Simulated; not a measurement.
**C₂H₂F₂: single points with varied inputs**

How do the results and run time of C₂H₂F₂ respond when the settings are drawn wide?

Program: an electronic-structure code, Gaussian basis. Level of theory: the settings change from run to run. These are calculated values, not measurements.

## 1. The geometry

An earlier PBE0-D4 in a triple-zeta def2 set relaxation fixed the geometry.

SMILES `F/C=C/F`, 6 atoms, charge 0, spin multiplicity 1.

Atoms are counted from 1 here; the program's logs count them from 0.

Bond lengths: F1–C2 1.335 Å, C2–C3 1.319 Å, C2–H5 1.083 Å, C3–F4 1.335 Å, C3–H6 1.083 Å. Angles: F1–C2–C3 120.4°, F1–C2–H5 114.7°, C3–C2–H5 124.9°, C2–C3–F4 120.4°, C2–C3–H6 124.9°, F4–C3–H6 114.7°.

## 2. wB97M-V/aug-cc-pVDZ

Options: charge -1, multiplicity 2, atoms shaken by 0.15 Å, density fitting with cc-pVTZ-jkfit, a point charge of 2.00 e beside it.

in.yaml reads:

```yaml
crystal:
  periodic: [false, false, false]
  atoms:
    - {symbol: F, position_ang: [-1.149735, 0.025933, -1.608610]}
    - {symbol: C, position_ang: [-0.040045, -0.145540, -0.324371]}
    - {symbol: C, position_ang: [-0.063854, 0.144074, 0.356535]}
    - {symbol: F, position_ang: [0.988806, -0.087910, 1.264436]}
    - {symbol: H, position_ang: [0.948975, 0.061462, -1.015556]}
    - {symbol: H, position_ang: [-1.255265, -0.094719, 0.995833]}
basis:
  gaussian: {orbitals: aug-cc-pVDZ, fitting: {mean_field: cc-pVTZ-jkfit}, point_charges: [{charge: 2.00, position_ang: [5.563, -0.625, -0.766]}]}
total_charge: -1
magnetization: {spin_polarized: true, initial_magnetization: 1}
hamiltonian: {xc: {name: wB97M-V}}
output: {forces: true}
```

On the command line:

```bash
dft run in.yaml --threads 4 --pin off --events-out ev --progress --plain --max-ram 10444MiB
```

The log of the run (excerpt; [...] marks lines left out):

```text
Functional definition: wB97M-V
  name "wB97M-V"
  cite "Mardirossian & Head-Gordon, J. Chem. Phys. 144, 214110 (2016) doi:10.1063/1.4952647"
  cite "Becke, J. Chem. Phys. 107, 8554 (1997) doi:10.1063/1.475007"
  cite "Vydrov & Van Voorhis, J. Chem. Phys. 133, 244103 (2010) doi:10.1063/1.3521275"
  # Of w^i u^j: cxij and so on, Table III.
[...]
  gx(w, u) = 1 - cx + cx01*u + cx10*w
  gss(w, u) = css00 + css04*u^4 + css10*w + css20*w^2 + css43*w^4*u^3
  gos(w, u) = cos00 + cos10*w + (cos20 + cos21*u)*w^2 + (cos60 + cos61*u)*w^6
[...]
      + integral(e_c_pw_mod_opposite_spin*gos(b97_w_opposite, b97_u_opposite)) + vv10(b, c)
376 factors; integrals over basis functions are off by at most 2.8e-1 eV
376 factors; integrals over basis functions are off by at most 1.0e-3 eV
[...]
mean field -7502.19974303 eV, -275.7007553827 hartree, gradient 5.6e-5 eV, S^2 0.751218; 0 other end points of the search recorded, 0 dependent functions left out
[...]
reference -7502.19978739 eV, -275.7007570129 hartree; 17, 16 occupied and 93, 94 virtual orbitals, 376 factors
Total energy: -7502.19978739 eV, -275.7007570129 hartree
Atom 0 at    -1.149735     0.025933    -1.608610 Å, force     2.430638    -1.062009     3.210253 eV/Å
Atom 1 at    -0.040045    -0.145540    -0.324371 Å, force     7.712879   -83.547044  -229.380311 eV/Å
Atom 2 at    -0.063854     0.144074     0.356535 Å, force   -10.796914    84.163802   223.679492 eV/Å
Atom 3 at     0.988806    -0.087910     1.264436 Å, force    -0.200560     1.862507     1.711220 eV/Å
Atom 4 at     0.948975     0.061462    -1.015556 Å, force    -0.027784    -3.583292     2.312061 eV/Å
Atom 5 at    -1.255265    -0.094719     0.995833 Å, force     3.047282     1.645233    -1.119834 eV/Å
Dipole moment:    -3.084362    -0.287291     1.730789 e Å
```

Wall time 3.7 s (4 threads of Intel Xeon Platinum 8488C, shared host); peak memory 0.35 GiB.

Largest force 244.244 eV/Å, ⟨S²⟩ 0.751.

## 3. B97/6-31++G**

Options: the search for lower states set to full.

in.yaml reads:

```yaml
crystal:
  periodic: [false, false, false]
  atoms:
    - {symbol: F, position_ang: [-1.017033, -0.026118, -1.442122]}
    - {symbol: C, position_ang: [0.066246, 0.019101, -0.663972]}
    - {symbol: C, position_ang: [-0.052207, -0.040589, 0.648566]}
    - {symbol: F, position_ang: [1.031067, 0.004831, 1.426714]}
    - {symbol: H, position_ang: [1.003743, 0.105886, -1.198453]}
    - {symbol: H, position_ang: [-0.989716, -0.127112, 1.183068]}
basis:
  gaussian: {orbitals: "6-31++G**"}
hamiltonian: {xc: {name: B97}}
scf: {lower_state_search: full}
```

Same command.

The log of the run (excerpt; [...] marks lines left out):

```text
Functional definition: B97
  name "B97"
  cite "Becke, J. Chem. Phys. 107, 8554 (1997) doi:10.1063/1.475007"
[...]
      + integral(e_c_pw_opposite_spin*poly(b97_u_opposite, cos0, cos1, cos2))
812 factors; their error is unknown
[...]
mean field -7536.85423200 eV, -276.9742843626 hartree, gradient 6.0e-5 eV, S^2 0.000000; 0 other end points of the search recorded, 0 dependent functions left out
reference -7536.85427171 eV, -276.9742858219 hartree; 16, 16 occupied and 72, 72 virtual orbitals, 812 factors
Total energy: -7536.85427171 eV, -276.9742858219 hartree
```

Wall time 0.8 s (4 threads of Intel Xeon Platinum 8488C, shared host).

## 4. revPBE/6-31G

Set apart from the defaults: coordinates scaled by 1.12.

in.yaml reads:

```yaml
crystal:
  periodic: [false, false, false]
  atoms:
    - {symbol: F, position_ang: [-1.139077, -0.029252, -1.615177]}
    - {symbol: C, position_ang: [0.074196, 0.021394, -0.743648]}
    - {symbol: C, position_ang: [-0.058472, -0.045459, 0.726394]}
    - {symbol: F, position_ang: [1.154796, 0.005410, 1.597919]}
    - {symbol: H, position_ang: [1.124192, 0.118592, -1.342267]}
    - {symbol: H, position_ang: [-1.108482, -0.142365, 1.325036]}
basis:
  gaussian: {orbitals: 6-31G}
hamiltonian: {xc: {name: revPBE}}
output: {forces: true}
```

Same command.

The log of the run (excerpt; [...] marks lines left out):

```text
Functional definition: revPBE
  name "revPBE"
  cite "Zhang & Yang, Phys. Rev. Lett. 80, 890 (1998) doi:10.1103/PhysRevLett.80.890"
  cite "Perdew, Burke & Ernzerhof, Phys. Rev. Lett. 77, 3865 (1996) doi:10.1103/PhysRevLett.77.3865"
[...]
468 factors; integrals over basis functions are off by at most 2.7e-4 eV
[...]
mean field -7533.73018772 eV, -276.8594778529 hartree, gradient 3.5e-5 eV, S^2 0.000000; 0 other end points of the search recorded, 0 dependent functions left out
[...]
reference -7533.73020533 eV, -276.8594785001 hartree; 16, 16 occupied and 24, 24 virtual orbitals, 468 factors
Total energy: -7533.73020533 eV, -276.8594785001 hartree
Atom 0 at    -1.139077    -0.029252    -1.615177 Å, force     2.178336     0.082779     1.767045 eV/Å
Atom 1 at     0.074196     0.021394    -0.743648 Å, force     0.564589    -0.058922     2.553662 eV/Å
Atom 2 at    -0.058472    -0.045459     0.726394 Å, force    -0.564685     0.060933    -2.553582 eV/Å
Atom 3 at     1.154796     0.005410     1.597919 Å, force    -2.178314    -0.083562    -1.767033 eV/Å
Atom 4 at     1.124192     0.118592    -1.342267 Å, force    -2.739123    -0.248669     1.429424 eV/Å
Atom 5 at    -1.108482    -0.142365     1.325036 Å, force     2.739196     0.247442    -1.429516 eV/Å
Dipole moment:    -0.000005     0.000026     0.000004 e Å
```

Wall time 0.25 s (4 threads of Intel Xeon Platinum 8488C, shared host).

Largest force 3.100 eV/Å, dipole 0.00 D.

## 5. B3LYP5/def2-TZVP

in.yaml reads:

```yaml
crystal:
  periodic: [false, false, false]
  atoms:
    - {symbol: F, position_ang: [-1.017033, -0.026118, -1.442122]}
    - {symbol: C, position_ang: [0.066246, 0.019101, -0.663972]}
    - {symbol: C, position_ang: [-0.052207, -0.040589, 0.648566]}
    - {symbol: F, position_ang: [1.031067, 0.004831, 1.426714]}
    - {symbol: H, position_ang: [1.003743, 0.105886, -1.198453]}
    - {symbol: H, position_ang: [-0.989716, -0.127112, 1.183068]}
basis:
  gaussian: {orbitals: def2-TZVP}
hamiltonian: {xc: {name: B3LYP5}}
output: {forces: true}
```

The command is unchanged.

The log of the run (excerpt; [...] marks lines left out):

```text
Functional definition: B3LYP5
  name "B3LYP5"
  cite "Stephens, Devlin, Chabalowski & Frisch, J. Phys. Chem. 98, 11623 (1994) doi:10.1021/j100096a001"
  cite "Becke, Phys. Rev. A 38, 3098 (1988) doi:10.1103/PhysRevA.38.3098"
  cite "Lee, Yang & Parr, Phys. Rev. B 37, 785 (1988) doi:10.1103/PhysRevB.37.785"
  cite "Vosko, Wilk & Nusair, Can. J. Phys. 58, 1200 (1980) doi:10.1139/p80-159"
[...]
760 factors; their error is unknown
[...]
mean field -7539.06824010 eV, -277.0556476598 hartree, gradient 4.0e-5 eV, S^2 0.000000; 0 other end points of the search recorded, 0 dependent functions left out
[...]
reference -7539.06842682 eV, -277.0556545215 hartree; 16, 16 occupied and 120, 120 virtual orbitals, 760 factors
Total energy: -7539.06842682 eV, -277.0556545215 hartree
Atom 0 at    -1.017033    -0.026118    -1.442122 Å, force    -0.354245    -0.014268    -0.278868 eV/Å
Atom 1 at     0.066246     0.019101    -0.663972 Å, force     0.375861     0.022612     0.124949 eV/Å
Atom 2 at    -0.052207    -0.040589     0.648566 Å, force    -0.375904    -0.021327    -0.124881 eV/Å
Atom 3 at     1.031067     0.004831     1.426714 Å, force     0.354246     0.013706     0.278849 eV/Å
Atom 4 at     1.003743     0.105886    -1.198453 Å, force    -0.034439    -0.003310     0.009533 eV/Å
Atom 5 at    -0.989716    -0.127112     1.183068 Å, force     0.034481     0.002587    -0.009581 eV/Å
Dipole moment:    -0.000005     0.000029     0.000002 e Å
```

It took 0.65 s on 4 threads of Intel Xeon Platinum 8488C, shared host.

Largest force 0.451 eV/Å, dipole 0.00 D.

## 6. PBE-QIDH/aug-cc-pVTZ

Edit in.yaml of step 5 so:

```diff
@@ -10,4 +10,4 @@
 basis:
-  gaussian: {orbitals: def2-TZVP}
-hamiltonian: {xc: {name: B3LYP5}}
+  gaussian: {orbitals: aug-cc-pVTZ}
+hamiltonian: {xc: {name: PBE-QIDH}}
 output: {forces: true}
```

Launched as before.

The log of the run (excerpt; [...] marks lines left out):

```text
Functional definition: PBE-QIDH
  name "PBE-QIDH"
  cite "Brémond, Sancho-García, Pérez-Jiménez & Adamo, J. Chem. Phys. 141, 031101 (2014) doi:10.1063/1.4890314"
  cite "Perdew, Burke & Ernzerhof, Phys. Rev. Lett. 77, 3865 (1996) doi:10.1103/PhysRevLett.77.3865"
[...]
1382 factors; integrals over basis functions are off by at most 9.1e-4 eV
[...]
mean field -7524.92877249 eV, -276.5360318091 hartree, gradient 8.1e-6 eV, S^2 0.000000; 0 other end points of the search recorded, 0 dependent functions left out
4 core orbitals not correlated: weight in the atoms' cores, before any rotation towards them, 1.000 or more for the frozen orbitals, at most 0.000 for the correlated occupied ones
reference -7524.92878858 eV, -276.5360324005 hartree; 12, 12 occupied and 214, 214 virtual orbitals, 1382 factors
second order -25.20886431 eV of doubles, -0.00000000 eV of singles
[...]
Total energy: -7533.33174335 eV, -276.8448352925 hartree
Atom 0 at    -1.017033    -0.026118    -1.442122 Å, force     0.171064     0.005092     0.163522 eV/Å
Atom 1 at     0.066246     0.019101    -0.663972 Å, force     0.070991     0.008529    -0.056368 eV/Å
Atom 2 at    -0.052207    -0.040589     0.648566 Å, force    -0.071043    -0.007030     0.056439 eV/Å
Atom 3 at     1.031067     0.004831     1.426714 Å, force    -0.171056    -0.005784    -0.163542 eV/Å
Atom 4 at     1.003743     0.105886    -1.198453 Å, force    -0.197030    -0.018840     0.113819 eV/Å
Atom 5 at    -0.989716    -0.127112     1.183068 Å, force     0.197075     0.018033    -0.113871 eV/Å
Dipole moment:    -0.000005     0.000028     0.000002 e Å
```

Wall time 6 s (4 threads of Intel Xeon Platinum 8488C, shared host); peak memory 0.79 GiB.

Largest force 0.237 eV/Å, dipole 0.00 D.

## 7. PBE0/ANO-RCC-VTZP

Options: D4 dispersion.

Edit in.yaml of step 6 so:

```diff
@@ -10,4 +10,3 @@
 basis:
-  gaussian: {orbitals: aug-cc-pVTZ}
-hamiltonian: {xc: {name: PBE-QIDH}}
-output: {forces: true}
+  gaussian: {orbitals: ANO-RCC-VTZP}
+hamiltonian: {xc: {name: PBE0}, dispersion: d4}
```

Launched as before.

The log of the run:

```text
Functional definition: PBE0
  name "PBE0"
  cite "Adamo & Barone, J. Chem. Phys. 110, 6158 (1999) doi:10.1063/1.478522"
  cite "Perdew, Burke & Ernzerhof, Phys. Rev. Lett. 77, 3865 (1996) doi:10.1103/PhysRevLett.77.3865"
  parent pbe
  parameter a = 0.25
  parameter kappa = 0.804
  parameter beta = 0.06672455060314922
  exchange = (1 - a)*pbe_x(kappa = kappa, mu = beta*pi^2/3) + a*exact_x
  correlation = pbe_c(beta = beta)
990 factors; their error is unknown
mean field evaluation 1: about -7538.4116 eV, gradient 3.2e1 eV
mean field evaluation 2: about -7539.1174 eV, gradient 2.6e1 eV
mean field evaluation 4: about -7540.3724 eV, gradient 7.7e-1 eV
mean field evaluation 8: about -7540.3874 eV, gradient 1.8e-2 eV
mean field -7540.38736204 eV, -277.1041244968 hartree, gradient 6.9e-5 eV, S^2 0.000000; 0 other end points of the search recorded, 0 dependent functions left out
reference -7540.38740478 eV, -277.1041260676 hartree; 16, 16 occupied and 132, 132 virtual orbitals, 990 factors
Total energy: -7540.44239278 eV, -277.1061468393 hartree
Relativity: scalar
```

It took 1.1 s on 4 threads of Intel Xeon Platinum 8488C, shared host; peak memory 0.32 GiB.

## 8. SPW92/def2-SVP

Options: charge +1, multiplicity 2, relativity set to scalar.

Edit in.yaml of step 7 so:

```diff
@@ -10,3 +10,6 @@
 basis:
-  gaussian: {orbitals: ANO-RCC-VTZP}
-hamiltonian: {xc: {name: PBE0}, dispersion: d4}
+  gaussian: {orbitals: def2-SVP}
+total_charge: 1
+magnetization: {spin_polarized: true, initial_magnetization: 1}
+hamiltonian: {xc: {name: SPW92}, pseudopotentials: {relativity: scalar}}
+output: {forces: true}
```

The command is unchanged.

The log of the run (excerpt; [...] marks lines left out):

```text
Functional definition: SPW92
  name "SPW92"
  cite "Dirac, Proc. Camb. Phil. Soc. 26, 376 (1930) doi:10.1017/S0305004100016108"
  cite "Slater, Phys. Rev. 81, 385 (1951) doi:10.1103/PhysRev.81.385"
  cite "Perdew & Wang, Phys. Rev. B 45, 13244 (1992) doi:10.1103/PhysRevB.45.13244"
[...]
728 factors; their error is unknown
[...]
mean field -7474.04908054 eV, -274.6662376174 hartree, gradient 3.6e-5 eV, S^2 0.750627; 0 other end points of the search recorded, 0 dependent functions left out
[...]
reference -7474.04909796 eV, -274.6662382575 hartree; 16, 15 occupied and 50, 51 virtual orbitals, 728 factors
Total energy: -7474.04909796 eV, -274.6662382575 hartree
Relativity: scalar
Atom 0 at    -1.017033    -0.026118    -1.442122 Å, force     2.321659     0.078119     2.135569 eV/Å
Atom 1 at     0.066246     0.019101    -0.663972 Å, force    -2.084154     0.087148    -5.914289 eV/Å
Atom 2 at    -0.052207    -0.040589     0.648566 Å, force     2.084115    -0.085707     5.914326 eV/Å
Atom 3 at     1.031067     0.004831     1.426714 Å, force    -2.321643    -0.079157    -2.135586 eV/Å
Atom 4 at     1.003743     0.105886    -1.198453 Å, force     0.945776     0.087549    -0.553243 eV/Å
Atom 5 at    -0.989716    -0.127112     1.183068 Å, force    -0.945753    -0.087953     0.553223 eV/Å
Dipole moment:    -0.000002    -0.000022     0.000002 e Å
```

It took 0.3 s on 4 threads of Intel Xeon Platinum 8488C, shared host.

Largest force 6.271 eV/Å, ⟨S²⟩ 0.751.

## 9. PBE/def2-mTZVP

Options: atoms shaken by 0.08 Å, a point charge of -1.00 e beside it, D3(BJ) dispersion, the search for lower states set to full.

in.yaml reads:

```yaml
crystal:
  periodic: [false, false, false]
  atoms:
    - {symbol: F, position_ang: [-1.052919, -0.027016, -1.382727]}
    - {symbol: C, position_ang: [0.118916, 0.056338, -0.685143]}
    - {symbol: C, position_ang: [-0.132868, 0.002511, 0.585804]}
    - {symbol: F, position_ang: [0.948424, 0.148632, 1.590231]}
    - {symbol: H, position_ang: [0.956760, 0.204499, -1.277307]}
    - {symbol: H, position_ang: [-1.016162, -0.192500, 1.248523]}
basis:
  gaussian: {orbitals: def2-mTZVP, point_charges: [{charge: -1.00, position_ang: [5.459, 0.708, 0.359]}]}
hamiltonian: {xc: {name: PBE}, dispersion: d3bj}
scf: {lower_state_search: full}
output: {forces: true}
```

The command is unchanged.

The log of the run (excerpt; [...] marks lines left out):

```text
Functional definition: PBE
  name "PBE"
  cite "Perdew, Burke & Ernzerhof, Phys. Rev. Lett. 77, 3865 (1996) doi:10.1103/PhysRevLett.77.3865"
  parent pbe
[...]
742 factors; their error is unknown
[...]
mean field -7533.57006890 eV, -276.8535935949 hartree, gradient 3.9e-5 eV, S^2 0.000000; 0 other end points of the search recorded, 0 dependent functions left out
[...]
reference -7533.57009604 eV, -276.8535945924 hartree; 16, 16 occupied and 66, 66 virtual orbitals, 742 factors
Total energy: -7533.64045162 eV, -276.8561801120 hartree
Atom 0 at    -1.052919    -0.027016    -1.382727 Å, force    -0.392054    -0.177507    -1.227809 eV/Å
Atom 1 at     0.118916     0.056338    -0.685143 Å, force    -2.446903    -0.077675    -0.113170 eV/Å
Atom 2 at    -0.132868     0.002511     0.585804 Å, force     2.383927     0.002510     5.853092 eV/Å
Atom 3 at     0.948424     0.148632     1.590231 Å, force    -1.712656    -0.273193    -2.196173 eV/Å
Atom 4 at     0.956760     0.204499    -1.277307 Å, force     1.860879     0.283048    -0.761371 eV/Å
Atom 5 at    -1.016162    -0.192500     1.248523 Å, force     0.316303     0.243619    -1.498383 eV/Å
Dipole moment:     0.080603    -0.006365    -0.130542 e Å
```

Run time: 0.4 s. Hardware: 4 threads of Intel Xeon Platinum 8488C, shared host.

Largest force 6.320 eV/Å, dipole 0.74 D.

## 10. wB97/def2-SVPD

This run has a grid of angular degree 47.

in.yaml reads:

```yaml
crystal:
  periodic: [false, false, false]
  atoms:
    - {symbol: F, position_ang: [-1.017033, -0.026118, -1.442122]}
    - {symbol: C, position_ang: [0.066246, 0.019101, -0.663972]}
    - {symbol: C, position_ang: [-0.052207, -0.040589, 0.648566]}
    - {symbol: F, position_ang: [1.031067, 0.004831, 1.426714]}
    - {symbol: H, position_ang: [1.003743, 0.105886, -1.198453]}
    - {symbol: H, position_ang: [-0.989716, -0.127112, 1.183068]}
basis:
  gaussian: {orbitals: def2-SVPD, final_grid: {core_spheres: 20, valence_spheres: 16, degree: 47}}
hamiltonian: {xc: {name: wB97}}
output: {forces: true}
```

Launched as before.

The log of the run (excerpt; [...] marks lines left out):

```text
Functional definition: wB97
  name "wB97"
  cite "Chai & Head-Gordon, J. Chem. Phys. 128, 084106 (2008) doi:10.1063/1.2834918"
  cite "Becke, J. Chem. Phys. 107, 8554 (1997) doi:10.1063/1.475007"
[...]
  # The coefficients of nought are those of the uniform gas.
[...]
      + integral(e_c_pw_opposite_spin*poly(b97_u_opposite, 1, cos1, cos2, cos3, cos4))
836 factors; their error is unknown
390 factors; integrals over basis functions are off by at most 4.1e-5 eV
[...]
mean field -7532.43743941 eV, -276.8119702287 hartree, gradient 2.7e-5 eV, S^2 0.000000; 0 other end points of the search recorded, 0 dependent functions left out
[...]
reference -7532.43742865 eV, -276.8119698333 hartree; 16, 16 occupied and 86, 86 virtual orbitals, 836 factors
Total energy: -7532.43742865 eV, -276.8119698333 hartree
Atom 0 at    -1.017033    -0.026118    -1.442122 Å, force    -0.431922    -0.018697    -0.305256 eV/Å
Atom 1 at     0.066246     0.019101    -0.663972 Å, force     0.142699     0.014286    -0.078757 eV/Å
Atom 2 at    -0.052207    -0.040589     0.648566 Å, force    -0.142738    -0.013032     0.078819 eV/Å
Atom 3 at     1.031067     0.004831     1.426714 Å, force     0.431922     0.018115     0.305233 eV/Å
Atom 4 at     1.003743     0.105886    -1.198453 Å, force     0.337608     0.030378    -0.184636 eV/Å
Atom 5 at    -0.989716    -0.127112     1.183068 Å, force    -0.337569    -0.031051     0.184597 eV/Å
Dipole moment:    -0.000005     0.000025     0.000002 e Å
```

Run time: 0.85 s. Hardware: 4 threads of Intel Xeon Platinum 8488C, shared host.

Largest force 0.529 eV/Å, dipole 0.00 D.

## 11. All runs side by side

```
               level  charge  multiplicity              geometry  functions  energy (eV)    time
 wB97M-V/aug-cc-pVDZ      -1             2  shaken, point charge        110    -7502.200   3.7 s
       B97/6-31++G**       0             1               relaxed         88    -7536.854   0.8 s
        revPBE/6-31G       0             1                scaled         40    -7533.730  0.25 s
    B3LYP5/def2-TZVP       0             1               relaxed        136    -7539.068  0.65 s
PBE-QIDH/aug-cc-pVTZ       0             1               relaxed        230    -7533.332     6 s
   PBE0/ANO-RCC-VTZP       0             1               relaxed        148    -7540.442   1.1 s
      SPW92/def2-SVP       1             2               relaxed         66    -7474.049   0.3 s
      PBE/def2-mTZVP       0             1  shaken, point charge         82    -7533.640   0.4 s
      wB97/def2-SVPD       0             1               relaxed        102    -7532.437  0.85 s
```

## 12. Summary of results

| quantity | value |
| --- | --- |
| runs | 9 |
| quickest | revPBE/6-31G, 0.25 s |
| slowest | PBE-QIDH/aug-cc-pVTZ, 6 s |
| spread of total energies, same state and geometry | 8.0 eV |
| dipole, same state and geometry | 0.00 to 0.00 D |

**Reading.** Run time spans a factor of 24, from revPBE/6-31G to PBE-QIDH/aug-cc-pVTZ. The jobs differ in tasks and options as well as level. The totals spread over 8 eV; they can't be compared across methods or bases. At the PBE0-D4/def2-TZVP geometry and in the same state, runs without warnings or point charges leave forces up to 0.53 eV/Å (wB97/def2-SVPD), against 3.1 eV/Å where the atoms were moved.
